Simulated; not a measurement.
# H₂S (triplet): the correlation ladder at distance H1–H2 along a hydrogen transfer = 0.693 Å, cc-pVDZ, part 2 of 2

Gaussian basis; cc-pVDZ, core rule «outside noble gas», up to 5 orbitals frozen. Earlier steps stand in the parts before.

### Step 13. CASSCF and MRCISD+Q, 8 electrons in 6 orbitals

The input, in.yaml:

```yaml
crystal:
  periodic: [false, false, false]
  atoms:
    - {symbol: H, position_ang: [0.000000, 0.000000, -1.028333]}
    - {symbol: H, position_ang: [0.000000, 0.000000, -0.335333]}
    - {symbol: S, position_ang: [0.000000, 0.000000, 1.363667]}
basis:
  gaussian: {orbitals: cc-pVDZ}
magnetization: {spin_polarized: false, initial_magnetization: 2}
correlation: {method: fic_mrcisd_q, electrons: outside_noble_gas, active_space: {window: {electrons: 8, orbitals: 6}, shells: [{species: H, l: s, shell: 1}, {species: S, l: s, shell: 3}, {species: S, l: p, shell: 3}]}}
```

Command:

```console
> dft run in.yaml --threads 1 --pin off --events-out ev --progress --plain --max-ram 4096MiB --backend cpu
```

Output, cut to the lines that bear on the results:

```text
Functional definition: HF
  name "HF"
  cite "Fock, Z. Phys. 61, 126 (1930) doi:10.1007/BF01340294"
  parent pbe
[...]
474 factors; integrals over basis functions are off by at most 1.7e-7 eV
[...]
mean field -10845.90974699 eV, -398.5798315803 hartree, gradient 8.7e-6 eV, S^2 2.000000; 9 other end points of the search recorded, 0 dependent functions left out
reference -10845.90974699 eV, -398.5798315803 hartree; 10, 8 occupied and 18, 20 virtual orbitals, 474 factors
state -10846.43219815 eV, -398.5990313062 hartree
contracted CI cycle   1: correlation 0.00000000 eV, 0.0000000000 hartree, residual 1.46e1 eV
contracted CI cycle   2: correlation -3.31934334 eV, -0.1219836179 hartree, residual 2.55e0 eV
contracted CI cycle   3: correlation -3.42818910 eV, -0.1259836257 hartree, residual 4.70e-1 eV
contracted CI cycle   4: correlation -3.43165470 eV, -0.1261109842 hartree, residual 1.07e-1 eV
contracted CI cycle   5: correlation -3.43183763 eV, -0.1261177069 hartree, residual 2.16e-2 eV
contracted CI cycle   6: correlation -3.43184422 eV, -0.1261179489 hartree, residual 5.00e-3 eV
contracted CI cycle   7: correlation -3.43184455 eV, -0.1261179609 hartree, residual 1.18e-3 eV
contracted CI cycle   8: correlation -3.43184457 eV, -0.1261179616 hartree, residual 2.80e-4 eV
state -10846.43219815 eV, -398.5990313062 hartree; corrected -10850.07039566 eV, -398.7327325987 hartree
Total energy: -10850.07039566 eV, -398.7327325987 hartree
Checks for a lower state left out: starts, orbital_swaps
```

It took 0.94 s on 1 thread of AMD EPYC 7R13, shared host.

From the report: 56 determinants; active occupations 2.00, 2.00, 1.98, 1.00, 1.00, 0.02.

### Step 14. CASSCF and MRCISD+Q(relaxed), 8 electrons in 6 orbitals

The input, in.yaml:

```yaml
crystal:
  periodic: [false, false, false]
  atoms:
    - {symbol: H, position_ang: [0.000000, 0.000000, -1.028333]}
    - {symbol: H, position_ang: [0.000000, 0.000000, -0.335333]}
    - {symbol: S, position_ang: [0.000000, 0.000000, 1.363667]}
basis:
  gaussian: {orbitals: cc-pVDZ}
magnetization: {spin_polarized: false, initial_magnetization: 2}
correlation: {method: fic_mrcisd_q_relaxed, electrons: outside_noble_gas, active_space: {window: {electrons: 8, orbitals: 6}, shells: [{species: H, l: s, shell: 1}, {species: S, l: s, shell: 3}, {species: S, l: p, shell: 3}]}}
```

Launched as before.

Output, cut to the lines that bear on the results:

```text
Functional definition: HF
  name "HF"
  cite "Fock, Z. Phys. 61, 126 (1930) doi:10.1007/BF01340294"
  parent pbe
[...]
474 factors; integrals over basis functions are off by at most 1.7e-7 eV
[...]
mean field -10845.90974699 eV, -398.5798315803 hartree, gradient 8.7e-6 eV, S^2 2.000000; 9 other end points of the search recorded, 0 dependent functions left out
reference -10845.90974699 eV, -398.5798315803 hartree; 10, 8 occupied and 18, 20 virtual orbitals, 474 factors
state -10846.43219815 eV, -398.5990313062 hartree
contracted CI cycle   1: correlation 0.00000000 eV, 0.0000000000 hartree, residual 1.46e1 eV
contracted CI cycle   2: correlation -3.31934334 eV, -0.1219836179 hartree, residual 2.63e0 eV
contracted CI cycle   3: correlation -3.43226863 eV, -0.1261335456 hartree, residual 6.66e-1 eV
contracted CI cycle   4: correlation -3.43954947 eV, -0.1264011117 hartree, residual 1.96e-1 eV
contracted CI cycle   5: correlation -3.44026657 eV, -0.1264274646 hartree, residual 6.26e-2 eV
contracted CI cycle   6: correlation -3.44032920 eV, -0.1264297663 hartree, residual 2.14e-2 eV
contracted CI cycle   7: correlation -3.44033832 eV, -0.1264301014 hartree, residual 8.44e-3 eV
contracted CI cycle   8: correlation -3.44033957 eV, -0.1264301473 hartree, residual 3.18e-3 eV
contracted CI cycle   9: correlation -3.44033975 eV, -0.1264301539 hartree, residual 1.06e-3 eV
state -10846.43219815 eV, -398.5990313062 hartree; corrected -10850.08039195 eV, -398.7330999557 hartree
Total energy: -10850.08039195 eV, -398.7330999557 hartree
Checks for a lower state left out: starts, orbital_swaps
```

Wall time 1.5 s (1 thread of AMD EPYC 7R13, shared host).

From the report: 56 determinants; active occupations 2.00, 2.00, 1.98, 1.00, 1.00, 0.02.

### Step 15. CASSCF and NEVPT2, 8 electrons in 6 orbitals

The input, in.yaml:

```yaml
crystal:
  periodic: [false, false, false]
  atoms:
    - {symbol: H, position_ang: [0.000000, 0.000000, -1.028333]}
    - {symbol: H, position_ang: [0.000000, 0.000000, -0.335333]}
    - {symbol: S, position_ang: [0.000000, 0.000000, 1.363667]}
basis:
  gaussian: {orbitals: cc-pVDZ}
magnetization: {spin_polarized: false, initial_magnetization: 2}
correlation: {method: sc_nevpt2, electrons: outside_noble_gas, active_space: {window: {electrons: 8, orbitals: 6}, shells: [{species: H, l: s, shell: 1}, {species: S, l: s, shell: 3}, {species: S, l: p, shell: 3}]}}
```

Launched as before.

Output:

```text
Functional definition: HF
  name "HF"
  cite "Fock, Z. Phys. 61, 126 (1930) doi:10.1007/BF01340294"
  parent pbe
  exchange = exact_x
  correlation = 0
474 factors; integrals over basis functions are off by at most 1.7e-7 eV
mean field evaluation 1: about -10845.4168 eV, gradient 7.1e0 eV
mean field evaluation 2: about -10845.4171 eV, gradient 7.1e0 eV
mean field evaluation 4: about -10845.9013 eV, gradient 6.9e-1 eV
mean field evaluation 8: about -10845.9097 eV, gradient 1.5e-3 eV
mean field evaluation 16: about -10845.9097 eV, gradient 7.6e-7 eV
mean field evaluation 32: about -10845.2212 eV, gradient 5.3e-1 eV
mean field -10845.90974699 eV, -398.5798315803 hartree, gradient 8.7e-6 eV, S^2 2.000000; 9 other end points of the search recorded, 0 dependent functions left out
reference -10845.90974699 eV, -398.5798315803 hartree; 10, 8 occupied and 18, 20 virtual orbitals, 474 factors
state -10846.43219815 eV, -398.5990313062 hartree
state -10846.43219815 eV, -398.5990313062 hartree; corrected -10849.15791293 eV, -398.6991994768 hartree
Total energy: -10849.15791293 eV, -398.6991994768 hartree
Checks for a lower state left out: starts, orbital_swaps
```

Run time: 0.7 s. Hardware: 1 thread of AMD EPYC 7R13, shared host.

From the report: 56 determinants; active occupations 2.00, 2.00, 1.98, 1.00, 1.00, 0.02.

### Step 16. Full CI

The input, in.yaml:

```yaml
crystal:
  periodic: [false, false, false]
  atoms:
    - {symbol: H, position_ang: [0.000000, 0.000000, -1.028333]}
    - {symbol: H, position_ang: [0.000000, 0.000000, -0.335333]}
    - {symbol: S, position_ang: [0.000000, 0.000000, 1.363667]}
basis:
  gaussian: {orbitals: cc-pVDZ}
magnetization: {spin_polarized: false, initial_magnetization: 2}
correlation: {method: fci, electrons: outside_noble_gas}
```

Command:

```console
> dft run in.yaml --threads 2 --pin off --events-out ev --progress --plain --max-ram 24576MiB --backend cuda --devices 0, --max-vram 18GiB
```

Output, cut to the lines that bear on the results:

```text
Functional definition: HF
  name "HF"
  cite "Fock, Z. Phys. 61, 126 (1930) doi:10.1007/BF01340294"
  parent pbe
[...]
474 factors; integrals over basis functions are off by at most 1.7e-7 eV
[...]
mean field -10845.90974699 eV, -398.5798315803 hartree, gradient 8.7e-6 eV, S^2 2.000000; 9 other end points of the search recorded, 0 dependent functions left out
[...]
determinant -10845.90974699 eV, -398.5798315803 hartree, with singles and doubles -10849.98345973 eV, -398.7295377621 hartree
determinant -10845.15591988 eV, -398.5521289447 hartree, with singles and doubles -10849.19506971 eV, -398.7005649635 hartree
5 core orbitals not correlated: weight in the atoms' cores, before any rotation towards them, 1.000 or more for the frozen orbitals, at most 0.000 for the correlated occupied ones
reference -10845.90974699 eV, -398.5798315803 hartree; 5, 3 occupied and 18, 20 virtual orbitals, 474 factors
state -10850.05298087 eV, -398.7320926169 hartree
Total energy: -10850.05298087 eV, -398.7320926169 hartree
```

Wall time 12 s (1 × H100 (card shared with other runs) with 2 threads of AMD EPYC 7R13, shared host); peak host memory 0.79 GiB.

From the report: 19,602,700 determinants, symmetry B2.

### Step 17. Natural occupations

Natural occupations of the FCI state about the gap (report; correlated orbitals 1 to 10): 1.968, 1.959, 1.958, 0.994, 0.994, 0.023, 0.014, 0.014, 0.014, 0.012. The count of effectively unpaired electrons, Σ n²(2 − n)², is 2.02; a single determinant of this spin has 2.

### Step 18. Misses and costs

The yardstick is full CI for this spin, exact in this basis with these frozen cores. Rows without a time come out of other runs: HF, MP2 and CCSD of CCSD(T), CCSDT of CCSDT(Q), CASSCF and MRCISD of the multireference runs.

Differences are taken before rounding.

```
                   method  energy from the lowest RHF (meV)  from FCI (meV)        time
                      RHF                               0.0         +4143.2            
                      UHF                            -157.8         +3985.4            
                     RMP2                           -3388.5          +754.8            
                     UMP2                           -3371.0          +772.3            
                     CISD                           -3913.0          +230.2       1.2 s
                    RCCSD                           -4074.0           +69.2            
                    UCCSD                           -4076.9           +66.4            
                 RCCSD(T)                           -4128.4           +14.8       1.3 s
                 UCCSD(T)                           -4128.9           +14.3      0.91 s
                  BCCD(T)                           -4128.5           +14.7       1.4 s
                   RCCSDT                           -4139.1            +4.1            
                   UCCSDT                           -4139.5            +3.7            
                RCCSDT(Q)                           -4142.9            +0.4         6 s
                UCCSDT(Q)                           -4143.1            +0.1       4.4 s
                  RCCSDTQ                           -4143.4            -0.2  20 s (GPU)
                  UCCSDTQ                           -4143.7            -0.4  11 s (GPU)
              CASSCF pair                            -479.3         +3663.9            
              NEVPT2 pair                           -3426.5          +716.7      0.85 s
              MRCISD pair                           -3948.9          +194.3            
            MRCISD+Q pair                           -4161.7           -18.5         2 s
           CASSCF valence                            -522.5         +3620.8            
           NEVPT2 valence                           -3248.2          +895.1       0.7 s
           MRCISD valence                           -3954.3          +188.9            
         MRCISD+Q valence                           -4160.7           -17.4      0.94 s
MRCISD+Q(relaxed) valence                           -4170.7           -27.4       1.5 s
                      FCI                           -4143.2               0  12 s (GPU)
```

Some runs used a GPU and others CPU threads alone; cost is compared among the CPU runs only.

Among the levels timed on like hardware, those that no quicker one beats, quickest first: NEVPT2 valence (0.7 s, +895.1 meV); NEVPT2 pair (0.85 s, +716.7 meV); UCCSD(T) (0.91 s, +14.3 meV); UCCSDT(Q) (4.4 s, +0.1 meV).

### Step 19. What came out

The summary covers parts 1 to 2.

```
                         quantity                                                                                                                                            value
         FCI below the RHF energy                                                                                                                                       -4.1432 eV
                    RMP2 from FCI                                                                                                                                       +754.8 meV
                    UMP2 from FCI                                                                                                                                       +772.3 meV
                   RCCSD from FCI                                                                                                                                        +69.2 meV
                RCCSD(T) from FCI                                                                                                                                        +14.8 meV
                UCCSD(T) from FCI                                                                                                                                        +14.3 meV
               RCCSDT(Q) from FCI                                                                                                                                         +0.4 meV
               UCCSDT(Q) from FCI                                                                                                                                         +0.1 meV
             NEVPT2 pair from FCI                                                                                                                                       +716.7 meV
           MRCISD+Q pair from FCI                                                                                                                                        -18.5 meV
          NEVPT2 valence from FCI                                                                                                                                       +895.1 meV
levels within 1 kcal/mol (43 meV)  RCCSD(T), UCCSD(T), BCCD(T), RCCSDT, UCCSDT, RCCSDT(Q), UCCSDT(Q), RCCSDTQ, UCCSDTQ, MRCISD+Q pair, MRCISD+Q valence, MRCISD+Q(relaxed) valence
                    T1 diagnostic                                                                                                                                            0.017
   effectively unpaired electrons                                                                                                                                             2.02
```

RCCSD(T) misses by +14.8 meV, 0.4 % of the correlation energy. MRCISD+Q pair, MRCISD+Q valence, MRCISD+Q(relaxed) valence fall below full CI: the +Q correction isn't variational, and the cores differ from full CI's. One determinant dominates. Of the multireference levels listed MRCISD+Q valence comes nearest in total energy (-17.4 meV), which doesn't show that its space is the better one. These misses are within one basis, not against nature; the frozen cores of restricted and unrestricted runs differ, which can shift their rows.

UCCSDT(Q) reaches 0.1 meV from the reference in 4.4 s; the quickest level in the cost chart, NEVPT2 valence, takes 0.7 s and misses by 895.1 meV.
